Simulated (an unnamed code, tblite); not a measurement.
**The cluster C2Ti2: spin-state energies by level**

Is the singlet the ground state of the cluster C2Ti2? Other spin states are computed and compared level by level.

Computed with the unnamed code, Gaussian basis. Level: as each input shows.

Levels to be run: triplet, relaxed (GFN1-xTB, GFN2-xTB, PBE0-D4/def2-TZVP, PBE-D4/def2-TZVP, r2SCAN-D4/def2-TZVP, B97M-V/def2-TZVP, revPBE-D4/def2-TZVP, HSE06-D4/def2-TZVP, r2SCAN0-D4/def2-TZVP, B3LYP-D4/def2-TZVP, HF/6-31G, B3LYP-D4/6-31G, RPA/def2-TZVP); quintet, relaxed (GFN1-xTB, GFN2-xTB, PBE0-D4/def2-TZVP, PBE-D4/def2-TZVP, r2SCAN-D4/def2-TZVP, B97M-V/def2-TZVP, revPBE-D4/def2-TZVP, HSE06-D4/def2-TZVP, r2SCAN0-D4/def2-TZVP, B3LYP-D4/def2-TZVP, HF/6-31G, B3LYP-D4/6-31G, RPA/def2-TZVP); broken-symmetry singlet, at the geometry of the singlet (PBE0-D4/def2-TZVP, PBE-D4/def2-TZVP, r2SCAN-D4/def2-TZVP); the singlet's energies come from earlier runs.

### 1 The relaxed structure

The geometry is that of the singlet, from an earlier relaxation (PBE0-D4/def2-SVP). At that level it is the lowest of the isomers that a small search found.

4 atoms, charge 0, spin multiplicity 1.

Atoms are counted from 1 here; the program's logs count them from 0.

Bond lengths: Ti1–Ti2 1.879 Å, Ti2–C3 2.021 Å, Ti2–C4 2.021 Å, C3–C4 1.282 Å. Angles: Ti1–Ti2–C3 161.6°, Ti1–Ti2–C4 161.5°, C3–Ti2–C4 37.0°, Ti2–C3–C4 71.5°, Ti2–C4–C3 71.5°.

No spin-orbit coupling is included.

### 2 Relaxing the triplet

File in.yaml:

```yaml
crystal:
  periodic: [false, false, false]
  atoms:
    - {symbol: Ti, position_ang: [-0.816691, -0.563588, -2.149448]}
    - {symbol: Ti, position_ang: [-0.168810, -0.116792, -0.443590]}
    - {symbol: C, position_ang: [0.208714, -0.179714, 1.541267]}
    - {symbol: C, position_ang: [0.776778, 0.860104, 1.051781]}
basis:
  gaussian: {orbitals: def2-SVP}
magnetization: {spin_polarized: true, initial_magnetization: 2}
hamiltonian: {xc: pbe0, dispersion: d4}
scf: {omitted_lower_state_checks: [starts]}
output: {orbitals: {seedname: orbitals}}
relax: {f_tol: 0.02, max_steps: 100}
```

Started as:

```bash
$ dft run in.yaml --threads 4 --pin off --events-out ev --progress --plain --max-ram 3916MiB
```

The program printed, shortened:

```text
Functional definition: PBE0
  name "PBE0"
  cite "Adamo & Barone, J. Chem. Phys. 110, 6158 (1999) doi:10.1063/1.478522"
  cite "Perdew, Burke & Ernzerhof, Phys. Rev. Lett. 77, 3865 (1996) doi:10.1103/PhysRevLett.77.3865"
  parent pbe
[...]
1129 factors; integrals over basis functions are off by at most 2.7e-4 eV
[...]
mean field -48274.20131426 eV, -1774.0441768702 hartree, gradient 1.1e-7 eV, S^2 2.028200; 0 other end points of the search recorded, 0 dependent functions left out
[...]
reference -48274.20135783 eV, -1774.0441784713 hartree; 29, 27 occupied and 61, 63 virtual orbitals, 1129 factors
[...]
mean field -48276.43803338 eV, -1774.1263747817 hartree, gradient 1.9e-7 eV, S^2 3.248103; 0 other end points of the search recorded, 0 dependent functions left out
[...]
reference -48276.43807279 eV, -1774.1263762301 hartree; 29, 27 occupied and 61, 63 virtual orbitals, 1129 factors
Total energy: -48276.54903120 eV, -1774.1304538763 hartree
Atom 0 at    -0.896415    -0.264032    -1.202858 Å, force    -0.000735    -0.000400    -0.001539 eV/Å
Atom 1 at     1.329007    -0.601224    -0.210746 Å, force     0.005122    -0.006330    -0.003549 eV/Å
Atom 2 at    -0.718310     0.038054     0.806073 Å, force     0.003397     0.003052     0.000301 eV/Å
Atom 3 at     0.285709     0.827212     0.607540 Å, force    -0.007785     0.003678     0.004786 eV/Å
Dipole moment:     0.161640    -0.489652    -0.925470 e Å
Checks for a lower state left out: starts
```

Wall time 3.6 min (4 threads of Intel Xeon Platinum 8488C, shared host).

Step by step:

| step | energy from step 1 (eV) | largest force component (eV/Å) |
| --- | --- | --- |
| 1 | 0.0000 | 0.8215 |
| 2 | -0.0178 | 0.2989 |
| 3 | -0.0208 | 0.1323 |
| 4 | -0.0212 | 0.0248 |
| 5 | -0.0213 | 0.0010 |
| 6 | -0.0220 | 0.0413 |
| 7 | -0.0222 | 0.0302 |
| 8 | -0.0257 | 0.1400 |
| 9 | -0.0298 | 0.1057 |
| 10 | -0.0423 | 0.4428 |
| 11 | -0.1873 | 1.1604 |
| 12 | -0.6517 | 1.1963 |
| 13 | -0.8180 | 0.8777 |
| 14 | -0.8811 | 0.5088 |
| 15 | -0.9804 | 0.6466 |
| 16 | -1.1701 | 0.8722 |
| 17 | -1.4599 | 0.9625 |
| 18 | -1.7986 | 0.9505 |
| 19 | -2.0260 | 0.4004 |
| 20 | -2.0601 | 0.5193 |
| 21 | -2.1011 | 0.6735 |
| 22 | -2.1142 | 2.7297 |
| 23 | -2.2245 | 0.6744 |
| 24 | -2.2320 | 0.5192 |
| 25 | -2.2418 | 0.3324 |
| 26 | -2.2444 | 0.0304 |
| 27 | -2.2447 | 0.0249 |
| 28 | -2.2452 | 0.0370 |
| 29 | -2.2452 | 0.0078 |

The force was under the threshold of 0.02 eV/Å already at step 5, but the program went on to step 29.

Distances of close pairs at the start and the end, largest changes first:

| bond | before (Å) | after (Å) | change (Å) |
| --- | --- | --- | --- |
| Ti1–C3 | 3.850 | 2.039 | -1.810 |
| Ti1–C4 | 3.849 | 2.422 | -1.427 |
| Ti1–Ti2 | 1.879 | 2.460 | +0.581 |
| Ti2–C3 | 2.021 | 2.374 | +0.352 |
| Ti2–C4 | 2.021 | 1.949 | -0.072 |
| C3–C4 | 1.282 | 1.292 | +0.010 |

Contacts that opened: Ti1–Ti2 1.88 to 2.46 Å.

### 3 Triplet, first pass, PBE0-D4/def2-SVP

start.molden holds the orbitals of an earlier run on this state, given as this run's starting guess.

File in.yaml:

```yaml
crystal:
  periodic: [false, false, false]
  atoms:
    - {symbol: Ti, position_ang: [-0.896415, -0.264032, -1.202858]}
    - {symbol: Ti, position_ang: [1.329007, -0.601224, -0.210746]}
    - {symbol: C, position_ang: [-0.718310, 0.038054, 0.806073]}
    - {symbol: C, position_ang: [0.285709, 0.827212, 0.607540]}
basis:
  gaussian: {orbitals: def2-SVP, initial_orbitals: start.molden}
magnetization: {spin_polarized: true, initial_magnetization: 2}
hamiltonian: {xc: pbe0, dispersion: d4}
output: {orbitals: {seedname: orbitals}}
```

Launched as before.

The program printed, shortened:

```text
Functional definition: PBE0
  name "PBE0"
  cite "Adamo & Barone, J. Chem. Phys. 110, 6158 (1999) doi:10.1063/1.478522"
  cite "Perdew, Burke & Ernzerhof, Phys. Rev. Lett. 77, 3865 (1996) doi:10.1103/PhysRevLett.77.3865"
  parent pbe
[...]
990 factors; integrals over basis functions are off by at most 1.3e-3 eV
[...]
mean field -48276.43802388 eV, -1774.1263744325 hartree, gradient 3.4e-6 eV, S^2 3.248104; 17 other end points of the search recorded, 0 dependent functions left out
reference -48276.43806337 eV, -1774.1263758839 hartree; 29, 27 occupied and 61, 63 virtual orbitals, 990 factors
Total energy: -48276.54902178 eV, -1774.1304535302 hartree
```

It took 27 s on 4 threads of Intel Xeon Platinum 8488C, shared host.

HOMO -4.27 eV, LUMO -1.77 eV (over both spins); ⟨S²⟩ 3.248 (pure: 2.00); the next solution that the search met lies 0.074 eV higher. Doubts: spin contamination.

### 4 Triplet, GFN1-xTB

Tight binding, by tblite at 300 K electronic temperature and without a spin-polarisation term:

```python
tblite.interface.Calculator('GFN1-xTB', numbers, positions, charge=0, uhf=2).singlepoint()
```

Energy -178.9512 eV.

### 5 Triplet, GFN2-xTB

Tight binding, by tblite at 300 K electronic temperature and without a spin-polarisation term:

```python
tblite.interface.Calculator('GFN2-xTB', numbers, positions, charge=0, uhf=2).singlepoint()
```

Energy -192.9476 eV.

### 6 Triplet, PBE0-D4/def2-TZVP

in.yaml, as its differences from that of step 3:

```diff
@@ -8,5 +8,6 @@
 basis:
-  gaussian: {orbitals: def2-SVP, initial_orbitals: start.molden}
+  gaussian: {orbitals: def2-TZVP, initial_orbitals: start.molden}
 magnetization: {spin_polarized: true, initial_magnetization: 2}
 hamiltonian: {xc: pbe0, dispersion: d4}
+scf: {omitted_lower_state_checks: [starts]}
 output: {orbitals: {seedname: orbitals}}
```

Same command.

The program printed, shortened:

```text
Functional definition: PBE0
  name "PBE0"
  cite "Adamo & Barone, J. Chem. Phys. 110, 6158 (1999) doi:10.1063/1.478522"
  cite "Perdew, Burke & Ernzerhof, Phys. Rev. Lett. 77, 3865 (1996) doi:10.1103/PhysRevLett.77.3865"
  parent pbe
[...]
1292 factors; their error is unknown
[...]
mean field -48284.95490256 eV, -1774.4393639512 hartree, gradient 5.7e-6 eV, S^2 3.319566; 0 other end points of the search recorded, 0 dependent functions left out
reference -48284.95493524 eV, -1774.4393651520 hartree; 29, 27 occupied and 123, 125 virtual orbitals, 1292 factors
Total energy: -48285.06589365 eV, -1774.4434427983 hartree
Checks for a lower state left out: starts
```

Run time: 9 s. Hardware: 4 threads of Intel Xeon Platinum 8488C, shared host; peak memory 0.76 GiB.

Report: HOMO -4.55 eV, LUMO -1.90 eV (over both spins); ⟨S²⟩ 3.320 (pure: 2.00). Doubts: spin contamination.

### 7 Triplet, PBE-D4/def2-TZVP

in.yaml, as its differences from that of step 6:

```diff
@@ -10,3 +10,3 @@
 magnetization: {spin_polarized: true, initial_magnetization: 2}
-hamiltonian: {xc: pbe0, dispersion: d4}
+hamiltonian: {xc: pbe, dispersion: d4}
 scf: {omitted_lower_state_checks: [starts]}
```

Launched as before.

The program printed, shortened:

```text
Functional definition: PBE
  name "PBE"
  cite "Perdew, Burke & Ernzerhof, Phys. Rev. Lett. 77, 3865 (1996) doi:10.1103/PhysRevLett.77.3865"
  parent pbe
[...]
1186 factors; their error is unknown
[...]
mean field -48284.64272412 eV, -1774.4278916049 hartree, gradient 4.1e-6 eV, S^2 2.461567; 0 other end points of the search recorded, 0 dependent functions left out
reference -48284.64276428 eV, -1774.4278930811 hartree; 29, 27 occupied and 123, 125 virtual orbitals, 1186 factors
Total energy: -48284.77577617 eV, -1774.4327811777 hartree
Checks for a lower state left out: starts
```

Wall time 5.5 s (4 threads of Intel Xeon Platinum 8488C, shared host).

HOMO -3.43 eV, LUMO -2.95 eV (over both spins); ⟨S²⟩ 2.462 (pure: 2.00). Doubts: spin contamination.

### 8 Triplet, r2SCAN-D4/def2-TZVP

in.yaml, as its differences from that of step 7:

```diff
@@ -10,3 +10,3 @@
 magnetization: {spin_polarized: true, initial_magnetization: 2}
-hamiltonian: {xc: pbe, dispersion: d4}
+hamiltonian: {xc: r2scan, dispersion: d4}
 scf: {omitted_lower_state_checks: [starts]}
```

Same command.

The program printed, shortened:

```text
Functional definition: r2SCAN
  name "r2SCAN"
  cite "Furness, Kaplan, Ning, Perdew & Sun, J. Phys. Chem. Lett. 11, 8208 (2020) doi:10.1021/acs.jpclett.0c02405"
  cite "Furness, Kaplan, Ning, Perdew & Sun, J. Phys. Chem. Lett. 11, 9248 (2020) doi:10.1021/acs.jpclett.0c03077"
  parent r2scan
[...]
1186 factors; their error is unknown
[...]
mean field -48296.06298072 eV, -1774.8475782942 hartree, gradient 9.6e-6 eV, S^2 3.176380; 0 other end points of the search recorded, 0 dependent functions left out
reference -48296.06300778 eV, -1774.8475792887 hartree; 29, 27 occupied and 123, 125 virtual orbitals, 1186 factors
Total energy: -48296.08747244 eV, -1774.8484783483 hartree
Checks for a lower state left out: starts
```

Wall time 13 s (4 threads of Intel Xeon Platinum 8488C, shared host).

From the report: HOMO -3.71 eV, LUMO -2.64 eV (over both spins); ⟨S²⟩ 3.176 (pure: 2.00). Doubts: spin contamination.

### 9 Triplet, B97M-V/def2-TZVP

in.yaml, as its differences from that of step 8:

```diff
@@ -10,3 +10,3 @@
 magnetization: {spin_polarized: true, initial_magnetization: 2}
-hamiltonian: {xc: r2scan, dispersion: d4}
+hamiltonian: {xc: {name: B97M-V}}
 scf: {omitted_lower_state_checks: [starts]}
```

Launched as before.

The program printed, shortened:

```text
Functional definition: B97M-V
  name "B97M-V"
  cite "Mardirossian & Head-Gordon, J. Chem. Phys. 142, 074111 (2015) doi:10.1063/1.4907719"
  cite "Becke, J. Chem. Phys. 107, 8554 (1997) doi:10.1063/1.475007"
  cite "Vydrov & Van Voorhis, J. Chem. Phys. 133, 244103 (2010) doi:10.1063/1.3521275"
  # Of w^i u^j: cxij and so on, Table III.
[...]
  gx(w, u) = cx00 + cx01*u + cx02*u^2 + (cx10 + cx11*u)*w
[...]
      + integral(e_c_pw_mod_opposite_spin*gos(b97_w_opposite, b97_u_opposite)) + vv10(b, c)
[...]
1186 factors; their error is unknown
[...]
mean field -48287.31308563 eV, -1774.5260255806 hartree, gradient 2.5e-6 eV, S^2 3.073167; 0 other end points of the search recorded, 0 dependent functions left out
reference -48287.31314662 eV, -1774.5260278218 hartree; 29, 27 occupied and 123, 125 virtual orbitals, 1186 factors
Total energy: -48287.31314662 eV, -1774.5260278218 hartree
Checks for a lower state left out: starts
```

Wall time 42 s (4 threads of Intel Xeon Platinum 8488C, shared host); peak memory 0.68 GiB.

HOMO -3.70 eV, LUMO -2.79 eV (over both spins); ⟨S²⟩ 3.073 (pure: 2.00). Doubts: spin contamination.

### 10 Triplet, revPBE-D4/def2-TZVP

in.yaml, as its differences from that of step 9:

```diff
@@ -10,3 +10,3 @@
 magnetization: {spin_polarized: true, initial_magnetization: 2}
-hamiltonian: {xc: {name: B97M-V}}
+hamiltonian: {xc: {name: revPBE}, dispersion: d4}
 scf: {omitted_lower_state_checks: [starts]}
```

The command is unchanged.

The program printed, shortened:

```text
Functional definition: revPBE
  name "revPBE"
  cite "Zhang & Yang, Phys. Rev. Lett. 80, 890 (1998) doi:10.1103/PhysRevLett.80.890"
  cite "Perdew, Burke & Ernzerhof, Phys. Rev. Lett. 77, 3865 (1996) doi:10.1103/PhysRevLett.77.3865"
[...]
1186 factors; their error is unknown
[...]
mean field -48293.49017503 eV, -1774.7530294288 hartree, gradient 5.8e-6 eV, S^2 2.563198; 0 other end points of the search recorded, 0 dependent functions left out
reference -48293.49022516 eV, -1774.7530312714 hartree; 29, 27 occupied and 123, 125 virtual orbitals, 1186 factors
Total energy: -48293.81258853 eV, -1774.7648779066 hartree
Checks for a lower state left out: starts
```

It took 5.5 s on 4 threads of Intel Xeon Platinum 8488C, shared host.

HOMO -3.40 eV, LUMO -2.81 eV (over both spins); ⟨S²⟩ 2.563 (pure: 2.00). Doubts: spin contamination.

### 11 Triplet, HSE06-D4/def2-TZVP

in.yaml, as its differences from that of step 10:

```diff
@@ -10,3 +10,3 @@
 magnetization: {spin_polarized: true, initial_magnetization: 2}
-hamiltonian: {xc: {name: revPBE}, dispersion: d4}
+hamiltonian: {xc: hse06, dispersion: d4}
 scf: {omitted_lower_state_checks: [starts]}
```

Launched as before.

The program printed, shortened:

```text
Functional definition: HSE06
  name "HSE06"
  cite "Heyd, Scuseria & Ernzerhof, J. Chem. Phys. 118, 8207 (2003) doi:10.1063/1.1564060"
  cite "Krukau, Vydrov, Izmaylov & Scuseria, J. Chem. Phys. 125, 224106 (2006) doi:10.1063/1.2404663"
  cite "Heyd & Scuseria, J. Chem. Phys. 120, 7274 (2004) doi:10.1063/1.1668634"
  cite "Ernzerhof & Perdew, J. Chem. Phys. 109, 3313 (1998) doi:10.1063/1.476928"
[...]
1292 factors; their error is unknown
91 factors; integrals over basis functions are off by at most 6.7e-7 eV
[...]
mean field -48284.42063418 eV, -1774.4197299504 hartree, gradient 4.0e-6 eV, S^2 3.304821; 0 other end points of the search recorded, 0 dependent functions left out
reference -48284.42067762 eV, -1774.4197315468 hartree; 29, 27 occupied and 123, 125 virtual orbitals, 1292 factors
Total energy: -48284.52690682 eV, -1774.4236353977 hartree
Checks for a lower state left out: starts
```

It took 8.5 s on 4 threads of Intel Xeon Platinum 8488C, shared host; peak memory 0.79 GiB.

HOMO -4.17 eV, LUMO -2.27 eV (over both spins); ⟨S²⟩ 3.305 (pure: 2.00). Doubts: spin contamination.

### 12 Triplet, r2SCAN0-D4/def2-TZVP

in.yaml, as its differences from that of step 11:

```diff
@@ -10,3 +10,3 @@
 magnetization: {spin_polarized: true, initial_magnetization: 2}
-hamiltonian: {xc: hse06, dispersion: d4}
+hamiltonian: {xc: {name: r2SCAN0}, dispersion: d4}
 scf: {omitted_lower_state_checks: [starts]}
```

Launched as before.

The program printed, shortened:

```text
Functional definition: r2SCAN0
  name "r2SCAN0"
  cite "Bursch, Neugebauer, Ehlert & Grimme, J. Chem. Phys. 156, 134105 (2022) doi:10.1063/5.0086040"
  cite "Furness, Kaplan, Ning, Perdew & Sun, J. Phys. Chem. Lett. 11, 8208 (2020) doi:10.1021/acs.jpclett.0c02405"
  cite "Furness, Kaplan, Ning, Perdew & Sun, J. Phys. Chem. Lett. 11, 9248 (2020) doi:10.1021/acs.jpclett.0c03077"
  parent r2scan
[...]
1292 factors; their error is unknown
[...]
mean field -48293.98290649 eV, -1774.7711369762 hartree, gradient 9.8e-6 eV, S^2 3.515427; 0 other end points of the search recorded, 0 dependent functions left out
reference -48293.98292737 eV, -1774.7711377435 hartree; 29, 27 occupied and 123, 125 virtual orbitals, 1292 factors
Total energy: -48294.01467145 eV, -1774.7723043170 hartree
Checks for a lower state left out: starts
```

Run time: 17 s. Hardware: 4 threads of Intel Xeon Platinum 8488C, shared host; peak memory 0.84 GiB.

HOMO -4.60 eV, LUMO -1.84 eV (over both spins); ⟨S²⟩ 3.515 (pure: 2.00). Doubts: spin contamination.

### 13 Triplet, B3LYP-D4/def2-TZVP

in.yaml, as its differences from that of step 12:

```diff
@@ -10,3 +10,3 @@
 magnetization: {spin_polarized: true, initial_magnetization: 2}
-hamiltonian: {xc: {name: r2SCAN0}, dispersion: d4}
+hamiltonian: {xc: {name: B3LYP}, dispersion: d4}
 scf: {omitted_lower_state_checks: [starts]}
```

Same command.

The program printed, shortened:

```text
Functional definition: B3LYP
  name "B3LYP"
  cite "Stephens, Devlin, Chabalowski & Frisch, J. Phys. Chem. 98, 11623 (1994) doi:10.1021/j100096a001"
  cite "Becke, Phys. Rev. A 38, 3098 (1988) doi:10.1103/PhysRevA.38.3098"
  cite "Lee, Yang & Parr, Phys. Rev. B 37, 785 (1988) doi:10.1103/PhysRevB.37.785"
  cite "Vosko, Wilk & Nusair, Can. J. Phys. 58, 1200 (1980) doi:10.1139/p80-159"
[...]
1286 factors; their error is unknown
[...]
mean field -48299.34346686 eV, -1774.9681339363 hartree, gradient 8.8e-6 eV, S^2 3.134472; 0 other end points of the search recorded, 0 dependent functions left out
reference -48299.34367344 eV, -1774.9681415278 hartree; 29, 27 occupied and 123, 125 virtual orbitals, 1286 factors
Total energy: -48299.56695630 eV, -1774.9763470216 hartree
Checks for a lower state left out: starts
```

Run time: 10 s. Hardware: 4 threads of Intel Xeon Platinum 8488C, shared host; peak memory 0.76 GiB.

From the report: HOMO -4.37 eV, LUMO -2.23 eV (over both spins); ⟨S²⟩ 3.134 (pure: 2.00). Doubts: spin contamination.

(Part 1 of 3 ends here.)
